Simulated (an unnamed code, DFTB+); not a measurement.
## How well does each level of theory give the band gap of hexagonal BN?

Reference value: 6.43 eV (measured, zero-temperature vibrational correction of 0.35 eV (computed, DFT) added back, VBM→CBM, indirect; as tabulated in Hunt et al. (2020), arXiv:2003.06608).

```
level (code)                                value (eV)  cell (Å³/atom)  error (eV)
-----------------------------  -----------------------  --------------  ----------
DFTB cp2k-nonscc (DFTB+)                 3.94 (direct)            9.13       -2.49
LDA (unnamed code)                           4.04 (indirect)            9.13       -2.39
PBE (unnamed code)                           4.24 (indirect)            9.13       -2.19
PBE-D4 (unnamed code)                                   4.21            8.92       -2.22
r²SCAN (unnamed code)                        4.79 (indirect)            9.13       -1.64
B3LYP (VWN-RPA form) (unnamed code)          5.94 (indirect)            9.13       -0.49
r²SCAN0 (unnamed code)                       6.65 (indirect)            9.13       +0.22
Hartree–Fock (unnamed code)                 13.12 (indirect)            9.13       +6.69
G0W0@PBE (unnamed code)              6.04 ± 0.005 (indirect)            9.04       -0.39
```

Leaving aside DFTB cp2k-nonscc, which can be fitted to such values or carry a doubt: Nearest, and too close to rank with a margin of 0.10 eV (twice that across the reference) picked here for doubts on the reference and the settings: r²SCAN0 (+0.22 eV), G0W0@PBE (-0.39 eV). Hartree–Fock (+6.69 eV) misses by most. Within 1 eV: B3LYP (VWN-RPA form), r²SCAN0, G0W0@PBE. The least costly first-principles kind among them: hybrids or Hartree–Fock (B3LYP (VWN-RPA form), r²SCAN0).

Density-functional values are differences of (generalised) Kohn–Sham levels of a static lattice; semilocal ones lie below quasiparticle gaps as a rule. Measured values hold zero-point and thermal shifts unless a correction is named.  A ± on a computed value is a rough bar: the spread of its extrapolation, a floor set from checks against published values, or a statistical error. G0W0@PBE: the correction to the complete basis (0.37 eV) was taken at k-points off the band edges, a doubt that the ± leaves out. DFTB cp2k-nonscc, PBE-D4: the gap is read on the k mesh or supercell of the run alone and can be too large. DFTB cp2k-nonscc: this tight-binding set is not self-consistent in the charges. Values are at the measured cell; PBE-D4 at the level's own relaxed cell. Cutoffs and k meshes differ between the levels. The unnamed code's density-functional and Hartree–Fock values are scalar-relativistic unless marked +SOC, with PAW data made under PBE.

Differences are worked out from the printed values.

The unnamed code is an electronic-structure program.
